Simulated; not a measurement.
**SiNH4 (quartet): inputs that go wrong at distance Si1–H5 along a hydrogen transfer = 1.777 Å**

2 inputs are run for SiNH4 (quartet) as typed; the log has to tell whether the result can be used and what must change.

Method: the settings change from run to run; program: unnamed code, Gaussian basis.

11 further runs of the same task are left out: 1 for a mislabelled method, 8 that didn't finish, 2 set aside as unsound or not needed.

## (1) The geometry

The geometry derives from fragments relaxed apart (PBE0/def2-TZVP) and kept rigid, so it is no stationary point. A hydrogen atom is moved between rigid fragments.

6 atoms, charge 0, spin multiplicity 4.

Atoms are counted from 1 here; the program's logs count them from 0.

Bond lengths: Si1–H2 1.485 Å, Si1–H3 1.485 Å, Si1–H4 1.485 Å. Angles: H2–Si1–H3 109.5°, H2–Si1–H4 109.5°, H3–Si1–H4 109.5°.

## (2) Try 1

File in.yaml:

```yaml
crystal:
  periodic: [false, false, false]
  atoms:
    - {symbol: Si, position_ang: [-0.980276, 0.000000, 0.000000]}
    - {symbol: H, position_ang: [-1.475147, 1.399708, 0.000000]}
    - {symbol: H, position_ang: [-1.475147, -0.699854, 1.212183]}
    - {symbol: H, position_ang: [-1.475147, -0.699854, -1.212183]}
    - {symbol: H, position_ang: [0.796724, 0.000000, 0.000000]}
    - {symbol: N, position_ang: [2.226724, 0.000000, 0.000000]}
basis:
  gaussian: {orbitals: STO-3G}
magnetization: {spin_polarized: false, initial_magnetization: 3}
correlation: {method: mp2, frozen_orbitals: {Si: 0}}
```

Launch:

```
> dft run in.yaml --threads 1 --pin off --events-out ev --progress --plain --max-ram 2393MiB
```

What it wrote:

```text
Functional definition: HF
  name "HF"
  cite "Fock, Z. Phys. 61, 126 (1930) doi:10.1007/BF01340294"
  parent pbe
  exchange = exact_x
  correlation = 0
Error: "frozen_orbitals" has no count for H
```

It took 0.03 s on 1 thread of INTEL XEON PLATINUM 8581C at 2.30GHz, shared host.

What is wrong: The run was refused. The frozen-orbital counts are incomplete or too large. Fix: leave frozen_orbitals out, or give each element a count that its core has.

## (3) Try 2

File in.yaml:

```yaml
crystal:
  periodic: [false, false, false]
  atoms:
    - {symbol: Si, position_ang: [-0.980276, 0.000000, 0.000000]}
    - {symbol: H, position_ang: [-1.475147, 1.399708, 0.000000]}
    - {symbol: H, position_ang: [-1.475147, -0.699854, 1.212183]}
    - {symbol: H, position_ang: [-1.475147, -0.699854, -1.212183]}
    - {symbol: H, position_ang: [0.796724, 0.000000, 0.000000]}
    - {symbol: N, position_ang: [2.226724, 0.000000, 0.000000]}
basis:
  gaussian: {orbitals: "6-31G*"}
magnetization: {spin_polarized: false, initial_magnetization: 3}
correlation: {method: sc_nevpt2, electrons: outside_noble_gas, active_space: {window: {electrons: 5, orbitals: 5}, states: [{multiplicity: 4, weights: [-1, 1]}]}}
scf: {lower_state_search: full}
```

Launched as before.

What it wrote:

```text
Error: set 0 asks for 2 states and needs as many positive weights; it has [-1.0, 1.0]
```

Wall time 0.03 s (1 thread of INTEL XEON PLATINUM 8581C at 2.30GHz, shared host).

Diagnosis: The run was refused. The list of states asked for (weights, spin or count) can't be met. Cure: mend what the message names.

## (4) How the runs ended

| try | level | ended | cause | time |
| --- | --- | --- | --- | --- |
| 1 | MP2 on ROHF/STO-3G | refused | the frozen-orbital counts are incomplete or too large | 0.03 s |
| 2 | NEVPT2(5,5)/6-31G* | refused | the list of states asked for (weights, spin or count) can't be met | 0.03 s |

2 refused.

Hardware for the timed runs behind this: one thread of Intel Xeon Platinum 8581C. The machines were shared, and the program was a development build.
